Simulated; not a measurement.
# AlH2O (quartet): one geometry, many settings at a displaced geometry (v2), part 2 of 2

Gaussian basis; the settings change from run to run.

### Step 7. CASSCF(7,5)/def2-SVP

in.yaml reads:

```yaml
crystal:
  periodic: [false, false, false]
  atoms:
    - {symbol: Al, position_ang: [0.060716, -0.000662, 0.648845]}
    - {symbol: O, position_ang: [-0.104158, 0.007712, -1.086095]}
    - {symbol: H, position_ang: [-0.027538, -1.646810, -0.073574]}
    - {symbol: H, position_ang: [0.055571, 1.542116, -0.055360]}
basis:
  gaussian: {orbitals: def2-SVP}
magnetization: {spin_polarized: false, initial_magnetization: 3}
correlation: {active_space: {window: {electrons: 7, orbitals: 5}, states: [{multiplicity: 4, weights: [0.5, 1, 0.5, 1]}], root: 2}}
scf: {lower_state_search: light}
```

Run with:

```sh
dft run in.yaml --threads 1 --pin off --events-out ev --progress --plain --max-ram 2393MiB
```

Standard output:

```text
Functional definition: HF
  name "HF"
  cite "Fock, Z. Phys. 61, 126 (1930) doi:10.1007/BF01340294"
  parent pbe
  exchange = exact_x
  correlation = 0
726 factors; integrals over basis functions are off by at most 2.1e-7 eV
mean field evaluation 1: about -8638.3691 eV, gradient 2.9e1 eV
mean field evaluation 2: about -8638.4055 eV, gradient 2.9e1 eV
mean field evaluation 4: about -8641.4049 eV, gradient 2.4e0 eV
mean field evaluation 8: about -8641.7284 eV, gradient 9.7e-1 eV
mean field evaluation 16: about -8641.7329 eV, gradient 4.5e-2 eV
mean field evaluation 32: about -8641.4879 eV, gradient 3.8e0 eV
mean field evaluation 64: about -8641.7308 eV, gradient 2.4e-1 eV
mean field evaluation 96: about -8641.5760 eV, gradient 3.2e-1 eV
mean field evaluation 128: about -8641.7331 eV, gradient 1.2e-1 eV
mean field -8641.79151022 eV, -317.5799803838 hartree, gradient 2.6e-6 eV, S^2 3.750000; 14 other end points of the search recorded, 0 dependent functions left out
reference -8641.79151022 eV, -317.5799803838 hartree; 13, 10 occupied and 29, 32 virtual orbitals, 726 factors
state -8641.57510036 eV, -317.5720274684 hartree
state -8641.41998779 eV, -317.5663271863 hartree
state -8639.45463980 eV, -317.4941019801 hartree
state -8639.29874312 eV, -317.4883728827 hartree
Total energy: -8639.45463980 eV, -317.4941019801 hartree
```

Wall time 1.8 s (1 thread of Arm Neoverse V2, shared host).

From the report: 10 determinants; active occupations (of the averaged states) 1.82, 1.50, 1.34, 1.33, 1.00.

### Step 8. CASSCF(3,7)/def2-SVP

in.yaml, as its differences from that of step 7:

```diff
@@ -10,3 +10,2 @@
 magnetization: {spin_polarized: false, initial_magnetization: 3}
-correlation: {active_space: {window: {electrons: 7, orbitals: 5}, states: [{multiplicity: 4, weights: [0.5, 1, 0.5, 1]}], root: 2}}
-scf: {lower_state_search: light}
+correlation: {active_space: {window: {electrons: 3, orbitals: 7}, states: [{multiplicity: 4, weights: [1, 1]}], root: 0}}
```

Launched as before.

Standard output:

```text
Functional definition: HF
  name "HF"
  cite "Fock, Z. Phys. 61, 126 (1930) doi:10.1007/BF01340294"
  parent pbe
  exchange = exact_x
  correlation = 0
726 factors; integrals over basis functions are off by at most 2.1e-7 eV
mean field evaluation 1: about -8638.3691 eV, gradient 2.9e1 eV
mean field evaluation 2: about -8638.4055 eV, gradient 2.9e1 eV
mean field evaluation 4: about -8641.4049 eV, gradient 2.4e0 eV
mean field evaluation 8: about -8641.7284 eV, gradient 9.7e-1 eV
mean field evaluation 16: about -8641.7329 eV, gradient 4.5e-2 eV
mean field evaluation 32: about -8641.4879 eV, gradient 3.8e0 eV
mean field evaluation 64: about -8641.7308 eV, gradient 2.4e-1 eV
mean field evaluation 96: about -8641.5760 eV, gradient 3.2e-1 eV
mean field evaluation 128: about -8641.7331 eV, gradient 1.2e-1 eV
mean field -8641.79151022 eV, -317.5799803838 hartree, gradient 2.6e-6 eV, S^2 3.750000; 14 other end points of the search recorded, 0 dependent functions left out
reference -8641.79151022 eV, -317.5799803838 hartree; 13, 10 occupied and 29, 32 virtual orbitals, 726 factors
state -8641.67497467 eV, -317.5756977814 hartree
state -8639.90626703 eV, -317.5106989746 hartree
Total energy: -8641.67497467 eV, -317.5756977814 hartree
```

Wall time 4.8 s (1 thread of Arm Neoverse V2, shared host).

From the report: 35 determinants; active occupations (of the averaged states) 1.00, 1.00, 0.50, 0.50, 0.00, 0.00, 0.00.

### Step 9. BCCD(T) on ROHF/6-31G*

in.yaml, as its differences from that of step 8:

```diff
@@ -8,4 +8,5 @@
 basis:
-  gaussian: {orbitals: def2-SVP}
+  gaussian: {orbitals: "6-31G*"}
 magnetization: {spin_polarized: false, initial_magnetization: 3}
-correlation: {active_space: {window: {electrons: 3, orbitals: 7}, states: [{multiplicity: 4, weights: [1, 1]}], root: 0}}
+correlation: {method: bccd_t, electrons: all}
+scf: {lower_state_search: off}
```

Launched as before.

Standard output:

```text
Functional definition: HF
  name "HF"
  cite "Fock, Z. Phys. 61, 126 (1930) doi:10.1007/BF01340294"
  parent pbe
  exchange = exact_x
  correlation = 0
these checks for a lower state are left out or cut short: stability, starts, cluster_reference, orbital_swaps, neighbouring_geometries, increment
354 factors; integrals over basis functions are off by at most 7.6e-4 eV
mean field evaluation 1: about -8641.7253 eV, gradient 3.0e1 eV
mean field evaluation 2: about -8641.7584 eV, gradient 3.0e1 eV
mean field evaluation 4: about -8644.8587 eV, gradient 2.6e0 eV
mean field evaluation 8: about -8645.1935 eV, gradient 8.7e-1 eV
mean field evaluation 16: about -8645.1971 eV, gradient 7.9e-2 eV
mean field evaluation 32: about -8645.1991 eV, gradient 3.2e-3 eV
mean field -8645.19915202 eV, -317.7052089101 hartree, gradient 3.4e-6 eV, S^2 3.750000; 0 other end points of the search recorded, 0 dependent functions left out
reference -8645.19915202 eV, -317.7052089101 hartree; 13, 10 occupied and 25, 28 virtual orbitals, 354 factors
second order -5.70941468 eV of doubles, -0.33796072 eV of singles
cycle   1  -6.51704654 eV  change   -4.6e-1 eV  update   1.3e-1
cycle   2  -6.93841981 eV  change   -4.2e-1 eV  update   5.8e-2
cycle   3  -7.08265142 eV  change   -1.4e-1 eV  update   4.6e-2
cycle   4  -7.03913693 eV  change    4.4e-2 eV  update   2.3e-2
cycle   5  -7.01351904 eV  change    2.6e-2 eV  update   1.3e-2
cycle   6  -7.01201677 eV  change    1.5e-3 eV  update   5.2e-3
cycle   7  -7.00315091 eV  change    8.9e-3 eV  update   2.3e-3
cycle   8  -7.00460060 eV  change   -1.4e-3 eV  update   1.4e-3
cycle   9  -7.00446127 eV  change    1.4e-4 eV  update   1.0e-3
cycle  10  -7.00447692 eV  change   -1.6e-5 eV  update   8.2e-4
cycle  11  -7.00526013 eV  change   -7.8e-4 eV  update   6.7e-4
cycle  12  -7.00499927 eV  change    2.6e-4 eV  update   5.2e-4
cycle  13  -7.00511105 eV  change   -1.1e-4 eV  update   3.6e-4
cycle  14  -7.00486408 eV  change    2.5e-4 eV  update   2.1e-4
cycle  15  -7.00473807 eV  change    1.3e-4 eV  update   1.0e-4
cycle  16  -7.00479644 eV  change   -5.8e-5 eV  update   5.3e-5
cycle  17  -7.00481606 eV  change   -2.0e-5 eV  update   3.0e-5
cycle  18  -7.00483463 eV  change   -1.9e-5 eV  update   1.6e-5
perturbative correction -0.27464182 eV, -0.0100929008 hartree
Total energy: -8652.47862846 eV, -317.9727247354 hartree
Checks for a lower state left out: stability, starts, cluster_reference, orbital_swaps, neighbouring_geometries, increment
```

It took 2.7 s on 1 thread of Arm Neoverse V2, shared host.

From the report: correlation -7.2795 eV; largest double amplitude 0.07.

### Step 10. CCSDTQ/STO-3G

in.yaml, as its differences from that of step 9:

```diff
@@ -8,5 +8,6 @@
 basis:
-  gaussian: {orbitals: "6-31G*"}
+  gaussian: {orbitals: STO-3G}
 magnetization: {spin_polarized: false, initial_magnetization: 3}
-correlation: {method: bccd_t, electrons: all}
-scf: {lower_state_search: off}
+hamiltonian: {xc: {name: PBE0}}
+correlation: {method: ccsdtq, electrons: outside_noble_gas}
+scf: {omitted_lower_state_checks: [cluster_reference]}
```

Launched as before.

Standard output:

```text
Functional definition: PBE0
  name "PBE0"
  cite "Adamo & Barone, J. Chem. Phys. 110, 6158 (1999) doi:10.1063/1.478522"
  cite "Perdew, Burke & Ernzerhof, Phys. Rev. Lett. 77, 3865 (1996) doi:10.1103/PhysRevLett.77.3865"
  parent pbe
  parameter a = 0.25
  parameter kappa = 0.804
  parameter beta = 0.06672455060314922
  exchange = (1 - a)*pbe_x(kappa = kappa, mu = beta*pi^2/3) + a*exact_x
  correlation = pbe_c(beta = beta)
these checks for a lower state are left out or cut short: cluster_reference
267 factors; integrals over basis functions are off by at most 4.6e-8 eV
mean field evaluation 1: about -8553.1605 eV, gradient 2.1e1 eV
mean field evaluation 2: about -8553.1717 eV, gradient 2.1e1 eV
mean field evaluation 4: about -8555.4034 eV, gradient 7.0e0 eV
mean field evaluation 8: about -8555.8282 eV, gradient 1.5e-1 eV
mean field evaluation 16: about -8555.8268 eV, gradient 3.9e-4 eV
mean field evaluation 32: about -8551.5964 eV, gradient 2.0e1 eV
mean field -8555.82678591 eV, -314.4208350344 hartree, gradient 3.6e-6 eV, S^2 3.750000; 4 other end points of the search recorded, 0 dependent functions left out
6 core orbitals not correlated: weight in the atoms' cores, before any rotation towards them, 0.999 or more for the frozen orbitals, at most 0.000 for the correlated occupied ones
reference -8537.45159764 eV, -313.7455593209 hartree; 7, 4 occupied and 3, 6 virtual orbitals, 267 factors
second order -1.68039146 eV of doubles, -0.56097151 eV of singles
cycle   1  -2.44135152 eV  change   -1.8e-1 eV  update   8.6e-2
cycle   2  -2.67044660 eV  change   -2.3e-1 eV  update   4.7e-2
cycle   3  -2.81432684 eV  change   -1.4e-1 eV  update   2.4e-2
cycle   4  -2.84159564 eV  change   -2.7e-2 eV  update   1.1e-2
cycle   5  -2.84583136 eV  change   -4.2e-3 eV  update   9.5e-3
cycle   6  -2.85480193 eV  change   -9.0e-3 eV  update   5.4e-3
cycle   7  -2.85745706 eV  change   -2.7e-3 eV  update   3.1e-3
cycle   8  -2.85551527 eV  change    1.9e-3 eV  update   1.9e-3
cycle   9  -2.85795597 eV  change   -2.4e-3 eV  update   1.3e-3
cycle  10  -2.85867484 eV  change   -7.2e-4 eV  update   9.2e-4
cycle  11  -2.85854073 eV  change    1.3e-4 eV  update   6.0e-4
cycle  12  -2.85857191 eV  change   -3.1e-5 eV  update   3.3e-4
cycle  13  -2.85838304 eV  change    1.9e-4 eV  update   1.7e-4
cycle  14  -2.85847155 eV  change   -8.9e-5 eV  update   9.7e-5
cycle  15  -2.85848311 eV  change   -1.2e-5 eV  update   5.8e-5
cycle  16  -2.85850113 eV  change   -1.8e-5 eV  update   3.5e-5
cycle  17  -2.85850486 eV  change   -3.7e-6 eV  update   2.3e-5
cycle  18  -2.85848743 eV  change    1.7e-5 eV  update   1.8e-5
cycle  19  -2.85847375 eV  change    1.4e-5 eV  update   1.4e-5
cycle  20  -2.85848114 eV  change   -7.4e-6 eV  update   1.3e-5
cycle  21  -2.85848365 eV  change   -2.5e-6 eV  update   1.1e-5
cycle  22  -2.85848637 eV  change   -2.7e-6 eV  update   1.0e-5
cycle  23  -2.85849207 eV  change   -5.7e-6 eV  update   9.3e-6
cycle  24  -2.85849556 eV  change   -3.5e-6 eV  update   7.6e-6
cycle  25  -2.85849160 eV  change    4.0e-6 eV  update   5.6e-6
cycle  26  -2.85848958 eV  change    2.0e-6 eV  update   4.2e-6
cycle  27  -2.85849026 eV  change   -6.8e-7 eV  update   3.0e-6
cycle  28  -2.85849030 eV  change   -4.3e-8 eV  update   2.2e-6
cycle  29  -2.85849144 eV  change   -1.1e-6 eV  update   1.5e-6
cycle  30  -2.85849163 eV  change   -2.0e-7 eV  update   7.8e-7
Total energy: -8540.31008928 eV, -313.8506069509 hartree
Checks for a lower state left out: cluster_reference
```

Wall time 8 s (1 thread of Arm Neoverse V2, shared host).

From the report: correlation -2.8585 eV; T1 0.029; largest double amplitude 0.08. The orbitals are Kohn-Sham ones, so correlation energy and T1 don't compare with those on Hartree-Fock orbitals.

### Step 11. All runs side by side

Where basis and cores are those of an earlier UCCSDT(Q)/cc-pVDZ run (-8653.2813 eV), and the state is the same kind, the miss against it is given.

```csv
level,correlated,functions,energy (eV),from UCCSDT(Q) (meV),time
CCSDT(Q)/STO-3G (on PBE0 orbitals),valence,16,-8540.3071,,1.3 s
"CASSCF(3,5)/cc-pVDZ (mean of several states)",,42,-8641.3328,,3.1 s
"NEVPT2(7,5)/6-31G*",outside noble gas,38,-8651.2048,,1.9 s
MP2 on ROHF/6-31G (beside a point charge),outside noble gas,26,-8647.8137,,0.78 s
MP2 on ROHF/cc-pVDZ,valence,42,-8651.9518,1329.5,1.3 s
"CASSCF(7,5)/def2-SVP (excited root 2 of an average)",,42,-8639.4546,,1.8 s
"CASSCF(3,7)/def2-SVP (lowest root of an average)",,42,-8641.6750,,4.8 s
BCCD(T) on ROHF/6-31G*,all,38,-8652.4786,,2.7 s
CCSDTQ/STO-3G (on PBE0 orbitals),outside noble gas,16,-8540.3101,,8 s
```

### Step 12. Results

The summary covers parts 1 to 2.

| quantity | value |
| --- | --- |
| runs | 9 |
| quickest | MP2 on ROHF/6-31G (beside a point charge), 0.78 s |
| slowest | CCSDTQ/STO-3G (on PBE0 orbitals), 8 s |

**Reading.** Total energies in different bases, with other cores or another treatment of relativity can't be set against each other. CCSDTQ/STO-3G (on PBE0 orbitals) took 10 times as long as MP2 on ROHF/6-31G (beside a point charge); the jobs differ in more than the method.
